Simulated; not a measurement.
Task: CaF$_{2}$ (fluorite, Fm-3m) is relaxed with plane-wave PAW PBE. What lattice parameters of the conventional cell result?

Result: a = 5.511 Å.

Task: Is it a metal or does it have a gap at this level?

Result: A gap of 7.14 eV, indirect.

Measured, for comparison: gap (eV) 11.80 [indirect; temperature not stated; as given in E. Cadelano, G. Cappellini, The European Physical Journal B (2011), arXiv:1107.5962] against 7.14; a (Å) 5.466 [temperature not stated; as given in M. Råsander, M. A. Moram, The Journal of Chemical Physics (2015), arXiv:1505.02379] against 5.511. The calculation is for a static lattice.

The PBE relaxation kept the symmetry of its start.

Potentials: the earlier of the program's two PAW sets.
